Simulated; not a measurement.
# AlNH (quartet): the correlation ladder at scale of all distances = 1.730, 6-31G

How much of the correlation energy of AlNH (quartet) does each wave-function method recover here?

Computed with an electronic-structure code, Gaussian basis. Level: 6-31G, core rule «outside noble gas», up to 6 orbitals frozen.

Plan: UHF; CCSD(T) on ROHF; CCSD(T) on UHF; BCCD(T) on ROHF; CISD; CCSDT(Q) on ROHF; CCSDT(Q) on UHF; CCSDTQ on ROHF; CASSCF and MRCISD+Q, 5 electrons in 5 orbitals; CASSCF and NEVPT2, 5 electrons in 5 orbitals; CASSCF and MRCISD+Q, 9 electrons in 9 orbitals; CASSCF and NEVPT2, 9 electrons in 9 orbitals; Full CI.

19 further runs of the same task are left out: 3 for a known fault of the program, 11 that didn't finish, 5 set aside as unsound or not needed.

## (1) The geometry

The geometry derives from a PBE0/def2-TZVP stationary point (not a proven minimum). All distances are scaled together.

3 atoms, charge 0, spin multiplicity 4.

Atoms are counted from 1 here; the program's logs count them from 0.

No contacts short enough for the rule that draws bonds.

Geometry (Å):

```xyz
3

Al    0.0000   -0.0552    1.1936
N     0.0000    0.2091   -2.0983
H     0.0000   -1.4292   -2.7927
```

In the tables R marks a restricted open-shell determinant and U an unrestricted one; 'pair' is the active space of 5 electrons in 5 orbitals; 'valence' is the active space of 9 electrons in 9 orbitals; energies count from the table's Hartree-Fock row.

## (2) UHF

Contents of in.yaml:

```yaml
crystal:
  periodic: [false, false, false]
  atoms:
    - {symbol: Al, position_ang: [0.000000, -0.055165, 1.193609]}
    - {symbol: N, position_ang: [0.000000, 0.209112, -2.098320]}
    - {symbol: H, position_ang: [0.000000, -1.429195, -2.792685]}
basis:
  gaussian: {orbitals: 6-31G}
magnetization: {spin_polarized: true, initial_magnetization: 3}
hamiltonian: {xc: hf}
output: {orbitals: {seedname: orbitals}}
```

Started as:

```sh
> dft run in.yaml --threads 1 --pin off --events-out ev --progress --plain --max-ram 2393MiB
```

What it wrote:

```text
Functional definition: HF
  name "HF"
  cite "Fock, Z. Phys. 61, 126 (1930) doi:10.1007/BF01340294"
  parent pbe
  exchange = exact_x
  correlation = 0
302 factors; integrals over basis functions are off by at most 2.5e-4 eV
mean field evaluation 1: about -8070.4798 eV, gradient 9.6e0 eV
mean field evaluation 2: about -8070.5238 eV, gradient 9.6e0 eV
mean field evaluation 4: about -8071.9431 eV, gradient 1.3e0 eV
mean field evaluation 8: about -8071.9681 eV, gradient 3.2e-1 eV
mean field evaluation 16: about -8073.5840 eV, gradient 1.2e-1 eV
mean field evaluation 32: about -8074.6070 eV, gradient 3.2e-1 eV
mean field evaluation 64: about -8074.6512 eV, gradient 6.9e-5 eV
mean field evaluation 96: about -8074.3620 eV, gradient 2.9e-1 eV
mean field evaluation 128: about -8073.1435 eV, gradient 5.2e0 eV
mean field evaluation 160: about -8074.6512 eV, gradient 1.5e-2 eV
mean field evaluation 192: about -8073.5569 eV, gradient 6.6e-1 eV
mean field evaluation 224: about -8069.1170 eV, gradient 6.2e0 eV
mean field evaluation 256: about -8074.6512 eV, gradient 9.3e-5 eV
mean field evaluation 288: about -8073.9165 eV, gradient 3.1e0 eV
mean field evaluation 320: about -8074.3595 eV, gradient 4.0e-1 eV
mean field evaluation 352: about -8071.9778 eV, gradient 1.5e-1 eV
mean field evaluation 384: about -8071.9840 eV, gradient 1.5e-5 eV
mean field -8074.65124364 eV, -296.7379600087 hartree, gradient 2.9e-6 eV, S^2 4.513153; 8 other end points of the search recorded, 0 dependent functions left out
reference -8074.65124364 eV, -296.7379600087 hartree; 12, 9 occupied and 12, 15 virtual orbitals, 302 factors
Total energy: -8074.65124364 eV, -296.7379600087 hartree
```

It took 0.72 s on 1 thread of Arm Neoverse V2, shared host.

From the report: ⟨S²⟩ of the determinant 4.513 (pure quartet: 3.75). The determinant is far from a pure spin state, so its energy mixes those of several spin states (harmless only where they are near-degenerate, as at dissociation).

## (3) CCSD(T) on ROHF

in.yaml, as its differences from that of step 2:

```diff
@@ -8,4 +8,3 @@
   gaussian: {orbitals: 6-31G}
-magnetization: {spin_polarized: true, initial_magnetization: 3}
-hamiltonian: {xc: hf}
-output: {orbitals: {seedname: orbitals}}
+magnetization: {spin_polarized: false, initial_magnetization: 3}
+correlation: {method: ccsd_t, electrons: outside_noble_gas}
```

Launched as before.

What it wrote, shortened:

```text
Functional definition: HF
  name "HF"
  cite "Fock, Z. Phys. 61, 126 (1930) doi:10.1007/BF01340294"
  parent pbe
[...]
302 factors; integrals over basis functions are off by at most 2.5e-4 eV
[...]
mean field -8072.82524972 eV, -296.6708559697 hartree, gradient 2.0e-6 eV, S^2 3.750000; 31 other end points of the search recorded, 0 dependent functions left out
[...]
determinant -8072.82524972 eV, -296.6708559697 hartree, with singles and doubles -8076.96403881 eV, -296.8229536635 hartree
determinant -8072.82209078 eV, -296.6707398808 hartree, with singles and doubles -8076.96554436 eV, -296.8230089914 hartree
determinant -8072.59053164 eV, -296.6622302392 hartree, with singles and doubles -8076.69561113 eV, -296.8130891282 hartree
determinant -8070.92415163 eV, -296.6009919035 hartree, with singles and doubles -8073.55610767 eV, -296.6977145039 hartree
[...]
determinant -8072.59053164 eV, -296.6622302392 hartree, with singles and doubles -8076.70914261 eV, -296.8135864009 hartree
[...]
determinant -8072.62459169 eV, -296.6634819230 hartree, with singles and doubles -8076.96029710 eV, -296.8228161583 hartree
determinant -8072.62459169 eV, -296.6634819230 hartree, with singles and doubles -8076.97310675 eV, -296.8232869041 hartree
unrestricted determinant -8074.65124362 eV, -296.7379600079 hartree, S^2 4.5132
6 core orbitals not correlated: weight in the atoms' cores, before any rotation towards them, 1.000 or more for the frozen orbitals, at most 0.000 for the correlated occupied ones
reference -8072.82209078 eV, -296.6707398808 hartree; 6, 3 occupied and 12, 15 virtual orbitals, 302 factors
second order -2.68453365 eV of doubles, -0.06290308 eV of singles
cycle   1  -4.15249561 eV  change   -6.7e-6 eV  update   4.7e-6
perturbative correction -0.07744799 eV, -0.0028461611 hartree
Total energy: -8077.05203438 eV, -296.8261874409 hartree
```

Run time: 4.2 s. Hardware: 1 thread of Arm Neoverse V2, shared host.

From the report: correlation -4.2299 eV; T1 0.060; largest double amplitude 0.16.

## (4) CCSD(T) on UHF

in.yaml, as its differences from that of step 3:

```diff
@@ -8,3 +8,3 @@
   gaussian: {orbitals: 6-31G}
-magnetization: {spin_polarized: false, initial_magnetization: 3}
+magnetization: {spin_polarized: true, initial_magnetization: 3}
 correlation: {method: ccsd_t, electrons: outside_noble_gas}
```

Launched as before.

What it wrote, shortened:

```text
Functional definition: HF
  name "HF"
  cite "Fock, Z. Phys. 61, 126 (1930) doi:10.1007/BF01340294"
  parent pbe
[...]
302 factors; integrals over basis functions are off by at most 2.5e-4 eV
[...]
mean field -8074.65124364 eV, -296.7379600087 hartree, gradient 2.8e-6 eV, S^2 4.513152; 32 other end points of the search recorded, 0 dependent functions left out
determinant -8074.65124364 eV, -296.7379600087 hartree, with singles and doubles -8076.91205186 eV, -296.8210431784 hartree
determinant -8074.65123412 eV, -296.7379596589 hartree, with singles and doubles -8076.91067625 eV, -296.8209926256 hartree
determinant -8074.36481310 eV, -296.7274338805 hartree, with singles and doubles -8076.63854939 eV, -296.8109921480 hartree
determinant -8073.58416009 eV, -296.6987454115 hartree, with singles and doubles -8075.41060685 eV, -296.7658660919 hartree
[...]
determinant -8074.65123412 eV, -296.7379596589 hartree, with singles and doubles -8076.99531789 eV, -296.8241031483 hartree
determinant -8074.36481310 eV, -296.7274338805 hartree, with singles and doubles -8076.72658345 eV, -296.8142273398 hartree
determinant -8073.08674219 eV, -296.6804656407 hartree, with singles and doubles -8076.93960469 eV, -296.8220557262 hartree
6 core orbitals not correlated: weight in the atoms' cores, before any rotation towards them, 1.000 or more for the frozen orbitals, at most 0.000 for the correlated occupied ones
reference -8074.65123412 eV, -296.7379596589 hartree; 6, 3 occupied and 12, 15 virtual orbitals, 302 factors
second order -1.37495635 eV of doubles, -0.00000000 eV of singles
cycle   1  -2.34408320 eV  change    5.7e-7 eV  update   5.5e-6
[...]
cycle   6  -2.34404305 eV  change    3.1e-6 eV  update   9.6e-7
perturbative correction -0.05045541 eV, -0.0018542023 hartree
Total energy: -8077.04573259 eV, -296.8259558544 hartree
```

Wall time 3.1 s (1 thread of Arm Neoverse V2, shared host).

From the report: ⟨S²⟩ of the determinant 4.513 (pure quartet: 3.75); correlation -2.3945 eV; T1 0.064; largest double amplitude 0.24. The determinant is far from a pure spin state, so its energy mixes those of several spin states (harmless only where they are near-degenerate, as at dissociation).

## (5) BCCD(T) on ROHF

in.yaml, as its differences from that of step 4:

```diff
@@ -8,3 +8,3 @@
   gaussian: {orbitals: 6-31G}
-magnetization: {spin_polarized: true, initial_magnetization: 3}
-correlation: {method: ccsd_t, electrons: outside_noble_gas}
+magnetization: {spin_polarized: false, initial_magnetization: 3}
+correlation: {method: bccd_t, electrons: outside_noble_gas}
```

Launched as before.

What it wrote, shortened:

```text
Functional definition: HF
  name "HF"
  cite "Fock, Z. Phys. 61, 126 (1930) doi:10.1007/BF01340294"
  parent pbe
[...]
302 factors; integrals over basis functions are off by at most 2.5e-4 eV
[...]
mean field -8072.82524972 eV, -296.6708559697 hartree, gradient 2.0e-6 eV, S^2 3.750000; 31 other end points of the search recorded, 0 dependent functions left out
[...]
determinant -8072.82524972 eV, -296.6708559697 hartree, with singles and doubles -8076.96403881 eV, -296.8229536635 hartree
determinant -8072.82209078 eV, -296.6707398808 hartree, with singles and doubles -8076.96554436 eV, -296.8230089914 hartree
determinant -8072.59053164 eV, -296.6622302392 hartree, with singles and doubles -8076.69561113 eV, -296.8130891282 hartree
determinant -8070.92415163 eV, -296.6009919035 hartree, with singles and doubles -8073.55610767 eV, -296.6977145039 hartree
[...]
determinant -8072.59053164 eV, -296.6622302392 hartree, with singles and doubles -8076.70914261 eV, -296.8135864009 hartree
[...]
determinant -8072.62459169 eV, -296.6634819230 hartree, with singles and doubles -8076.96029710 eV, -296.8228161583 hartree
determinant -8072.62459169 eV, -296.6634819230 hartree, with singles and doubles -8076.97310675 eV, -296.8232869041 hartree
unrestricted determinant -8074.65124362 eV, -296.7379600079 hartree, S^2 4.5132
6 core orbitals not correlated: weight in the atoms' cores, before any rotation towards them, 1.000 or more for the frozen orbitals, at most 0.000 for the correlated occupied ones
reference -8072.82209078 eV, -296.6707398808 hartree; 6, 3 occupied and 12, 15 virtual orbitals, 302 factors
second order -2.68453365 eV of doubles, -0.06290308 eV of singles
cycle   1  -4.17834949 eV  change   -2.6e-2 eV  update   2.1e-2
[...]
cycle  19  -4.16144182 eV  change    2.6e-6 eV  update   1.0e-5
perturbative correction -0.06370944 eV, -0.0023412787 hartree
Total energy: -8077.04724204 eV, -296.8260113257 hartree
```

It took 4.4 s on 1 thread of Arm Neoverse V2, shared host.

From the report: correlation -4.2252 eV; largest double amplitude 0.21.

## (6) CISD

in.yaml, as its differences from that of step 5:

```diff
@@ -9,2 +9,2 @@
 magnetization: {spin_polarized: false, initial_magnetization: 3}
-correlation: {method: bccd_t, electrons: outside_noble_gas}
+correlation: {active_space: {ras: {orbitals: [3, 3, 12], electrons: 9, max_holes: 2, max_particles: 2}, fixed_orbitals: true}}
```

The command is unchanged.

What it wrote, shortened:

```text
Functional definition: HF
  name "HF"
  cite "Fock, Z. Phys. 61, 126 (1930) doi:10.1007/BF01340294"
  parent pbe
[...]
302 factors; integrals over basis functions are off by at most 2.5e-4 eV
[...]
mean field -8072.82524972 eV, -296.6708559697 hartree, gradient 2.0e-6 eV, S^2 3.750000; 17 other end points of the search recorded, 0 dependent functions left out
reference -8072.82524972 eV, -296.6708559697 hartree; 12, 9 occupied and 12, 15 virtual orbitals, 302 factors
state -8076.61542731 eV, -296.8101424272 hartree
Total energy: -8076.61542731 eV, -296.8101424272 hartree
```

Run time: 1.1 s. Hardware: 1 thread of Arm Neoverse V2, shared host.

From the report: 9,395 determinants.

## (7) CCSDT(Q) on ROHF

in.yaml, as its differences from that of step 6:

```diff
@@ -9,2 +9,2 @@
 magnetization: {spin_polarized: false, initial_magnetization: 3}
-correlation: {active_space: {ras: {orbitals: [3, 3, 12], electrons: 9, max_holes: 2, max_particles: 2}, fixed_orbitals: true}}
+correlation: {method: ccsdt_q, electrons: outside_noble_gas}
```

The command is unchanged.

What it wrote, shortened:

```text
Functional definition: HF
  name "HF"
  cite "Fock, Z. Phys. 61, 126 (1930) doi:10.1007/BF01340294"
  parent pbe
[...]
503 factors; integrals over basis functions are off by at most 1.0e-7 eV
[...]
mean field -8072.82535723 eV, -296.6708599207 hartree, gradient 2.1e-6 eV, S^2 3.750000; 31 other end points of the search recorded, 0 dependent functions left out
[...]
determinant -8072.82535723 eV, -296.6708599207 hartree, with singles and doubles -8076.96413217 eV, -296.8229570944 hartree
determinant -8072.82220026 eV, -296.6707439040 hartree, with singles and doubles -8076.96563552 eV, -296.8230123414 hartree
determinant -8072.59066174 eV, -296.6622350204 hartree, with singles and doubles -8076.69572485 eV, -296.8130933072 hartree
determinant -8070.92430962 eV, -296.6009977097 hartree, with singles and doubles -8073.55624922 eV, -296.6977197059 hartree
[...]
determinant -8072.59066174 eV, -296.6622350204 hartree, with singles and doubles -8076.70926020 eV, -296.8135907221 hartree
determinant -8072.62470025 eV, -296.6634859126 hartree, with singles and doubles -8076.96038834 eV, -296.8228195112 hartree
determinant -8072.62470025 eV, -296.6634859126 hartree, with singles and doubles -8076.97319573 eV, -296.8232901739 hartree
unrestricted determinant -8074.65135028 eV, -296.7379639275 hartree, S^2 4.5132
6 core orbitals not correlated: weight in the atoms' cores, before any rotation towards them, 1.000 or more for the frozen orbitals, at most 0.000 for the correlated occupied ones
reference -8072.82220026 eV, -296.6707439040 hartree; 6, 3 occupied and 12, 15 virtual orbitals, 503 factors
second order -2.68455989 eV of doubles, -0.06290071 eV of singles
cycle   1  -3.40727563 eV  change   -6.5e-1 eV  update   1.1e-1
[...]
cycle  35  -4.24421325 eV  change    6.0e-7 eV  update   6.7e-7
perturbative correction -0.00823766 eV, -0.0003027286 hartree
Total energy: -8077.07465117 eV, -296.8270185926 hartree
```

Run time: 8.5 s. Hardware: 1 thread of Arm Neoverse V2, shared host.

From the report: correlation -4.2525 eV; T1 0.056; largest double amplitude 0.17.

## (8) CCSDT(Q) on UHF

in.yaml, as its differences from that of step 7:

```diff
@@ -8,3 +8,3 @@
   gaussian: {orbitals: 6-31G}
-magnetization: {spin_polarized: false, initial_magnetization: 3}
+magnetization: {spin_polarized: true, initial_magnetization: 3}
 correlation: {method: ccsdt_q, electrons: outside_noble_gas}
```

Launched as before.

What it wrote, shortened:

```text
Functional definition: HF
  name "HF"
  cite "Fock, Z. Phys. 61, 126 (1930) doi:10.1007/BF01340294"
  parent pbe
[...]
503 factors; integrals over basis functions are off by at most 1.0e-7 eV
[...]
mean field -8074.65135030 eV, -296.7379639283 hartree, gradient 2.2e-6 eV, S^2 4.513153; 27 other end points of the search recorded, 0 dependent functions left out
determinant -8074.65135030 eV, -296.7379639283 hartree, with singles and doubles -8076.91213625 eV, -296.8210462797 hartree
determinant -8074.65133855 eV, -296.7379634964 hartree, with singles and doubles -8076.91075998 eV, -296.8209957026 hartree
determinant -8074.36493976 eV, -296.7274385349 hartree, with singles and doubles -8076.63865262 eV, -296.8109959416 hartree
determinant -8073.58432560 eV, -296.6987514938 hartree, with singles and doubles -8075.41077011 eV, -296.7658720914 hartree
[...]
determinant -8074.65133855 eV, -296.7379634964 hartree, with singles and doubles -8076.99540243 eV, -296.8241062553 hartree
determinant -8074.36493976 eV, -296.7274385349 hartree, with singles and doubles -8076.72668268 eV, -296.8142309867 hartree
determinant -8073.08689580 eV, -296.6804712860 hartree, with singles and doubles -8076.93970286 eV, -296.8220593337 hartree
6 core orbitals not correlated: weight in the atoms' cores, before any rotation towards them, 1.000 or more for the frozen orbitals, at most 0.000 for the correlated occupied ones
reference -8074.65133855 eV, -296.7379634964 hartree; 6, 3 occupied and 12, 15 virtual orbitals, 503 factors
second order -1.37496512 eV of doubles, -0.00000000 eV of singles
cycle   1  -1.74683980 eV  change   -3.7e-1 eV  update   7.1e-2
[...]
cycle  49  -2.41943753 eV  change   -1.6e-7 eV  update   2.8e-7
perturbative correction -0.00424968 eV, -0.0001561729 hartree
Total energy: -8077.07502576 eV, -296.8270323585 hartree
```

Wall time 6.5 s (1 thread of Arm Neoverse V2, shared host).

From the report: ⟨S²⟩ of the determinant 4.513 (pure quartet: 3.75); correlation -2.4237 eV; T1 0.071; largest double amplitude 0.27. The determinant is far from a pure spin state, so its energy mixes those of several spin states (harmless only where they are near-degenerate, as at dissociation).

## (9) CCSDTQ on ROHF

in.yaml, as its differences from that of step 8:

```diff
@@ -8,3 +8,3 @@
   gaussian: {orbitals: 6-31G}
-magnetization: {spin_polarized: true, initial_magnetization: 3}
-correlation: {method: ccsdt_q, electrons: outside_noble_gas}
+magnetization: {spin_polarized: false, initial_magnetization: 3}
+correlation: {method: ccsdtq, electrons: outside_noble_gas}
```

Same command.

What it wrote, shortened:

```text
Functional definition: HF
  name "HF"
  cite "Fock, Z. Phys. 61, 126 (1930) doi:10.1007/BF01340294"
  parent pbe
[...]
503 factors; integrals over basis functions are off by at most 1.0e-7 eV
[...]
mean field -8072.82535723 eV, -296.6708599207 hartree, gradient 2.1e-6 eV, S^2 3.750000; 31 other end points of the search recorded, 0 dependent functions left out
[...]
determinant -8072.82535723 eV, -296.6708599207 hartree, with singles and doubles -8076.96413217 eV, -296.8229570944 hartree
determinant -8072.82220026 eV, -296.6707439040 hartree, with singles and doubles -8076.96563552 eV, -296.8230123414 hartree
determinant -8072.59066174 eV, -296.6622350204 hartree, with singles and doubles -8076.69572485 eV, -296.8130933072 hartree
determinant -8070.92430962 eV, -296.6009977097 hartree, with singles and doubles -8073.55624922 eV, -296.6977197059 hartree
[...]
determinant -8072.59066174 eV, -296.6622350204 hartree, with singles and doubles -8076.70926020 eV, -296.8135907221 hartree
determinant -8072.62470025 eV, -296.6634859126 hartree, with singles and doubles -8076.96038834 eV, -296.8228195112 hartree
determinant -8072.62470025 eV, -296.6634859126 hartree, with singles and doubles -8076.97319573 eV, -296.8232901739 hartree
unrestricted determinant -8074.65135028 eV, -296.7379639275 hartree, S^2 4.5132
6 core orbitals not correlated: weight in the atoms' cores, before any rotation towards them, 1.000 or more for the frozen orbitals, at most 0.000 for the correlated occupied ones
reference -8072.82220026 eV, -296.6707439040 hartree; 6, 3 occupied and 12, 15 virtual orbitals, 503 factors
second order -2.68455989 eV of doubles, -0.06290071 eV of singles
cycle   1  -3.40727563 eV  change   -6.5e-1 eV  update   1.1e-1
[...]
cycle  36  -4.25265076 eV  change    1.4e-7 eV  update   1.1e-6
Total energy: -8077.07485102 eV, -296.8270259369 hartree
```

It took 46 s on 1 thread of Arm Neoverse V2, shared host; peak memory 0.26 GiB.

From the report: correlation -4.2527 eV; T1 0.055; largest double amplitude 0.17.

## (10) CASSCF and MRCISD+Q, 5 electrons in 5 orbitals

in.yaml, as its differences from that of step 9:

```diff
@@ -9,2 +9,2 @@
 magnetization: {spin_polarized: false, initial_magnetization: 3}
-correlation: {method: ccsdtq, electrons: outside_noble_gas}
+correlation: {method: fic_mrcisd_q, electrons: outside_noble_gas, active_space: {window: {electrons: 5, orbitals: 5}}}
```

The command is unchanged.

What it wrote, shortened:

```text
Functional definition: HF
  name "HF"
  cite "Fock, Z. Phys. 61, 126 (1930) doi:10.1007/BF01340294"
  parent pbe
[...]
302 factors; integrals over basis functions are off by at most 2.5e-4 eV
[...]
mean field -8072.82524972 eV, -296.6708559697 hartree, gradient 2.0e-6 eV, S^2 3.750000; 17 other end points of the search recorded, 0 dependent functions left out
reference -8072.82524972 eV, -296.6708559697 hartree; 12, 9 occupied and 12, 15 virtual orbitals, 302 factors
state -8075.08165485 eV, -296.7537773289 hartree
contracted CI cycle   1: correlation 0.00000000 eV, 0.0000000000 hartree, residual 9.43e0 eV
contracted CI cycle   2: correlation -1.80565416 eV, -0.0663565663 hartree, residual 1.80e0 eV
contracted CI cycle   3: correlation -1.87950881 eV, -0.0690706748 hartree, residual 5.17e-1 eV
contracted CI cycle   4: correlation -1.88538702 eV, -0.0692866949 hartree, residual 1.69e-1 eV
[...]
contracted CI cycle   6: correlation -3.51039198 eV, -0.1290045260 hartree, residual 7.69e-2 eV
contracted CI cycle   7: correlation -3.51053672 eV, -0.1290098451 hartree, residual 2.35e-2 eV
contracted CI cycle   8: correlation -3.51055042 eV, -0.1290103484 hartree, residual 7.01e-3 eV
contracted CI cycle   9: correlation -3.51055154 eV, -0.1290103894 hartree, residual 2.51e-3 eV
contracted CI cycle  10: correlation -3.51055171 eV, -0.1290103959 hartree, residual 1.05e-3 eV
state -8073.17363453 eV, -296.6836588753 hartree; corrected -8077.37585485 eV, -296.8380876236 hartree
state -8073.17363453 eV, -296.6836588753 hartree; corrected -8077.37585485 eV, -296.8380876236 hartree
the orbitals are reached from a further start. From the first start the search ends at -8075.08165309 eV, -296.7537772643 hartree
WARN: the results are in doubt because another end's mean lies 1.908 eV lower, and its corrected mean 0.287 eV higher
Total energy: -8077.37585485 eV, -296.8380876236 hartree
In doubt: another end's mean lies 1.908 eV lower, and its corrected mean 0.287 eV higher
```

Wall time 3.1 s (1 thread of Arm Neoverse V2, shared host).

From the report: 13 determinants; active occupations 1.95, 1.00, 1.00, 1.00, 0.05. Mind the lines of doubt at the end of the log.

(Continued in part 2 of 2.)
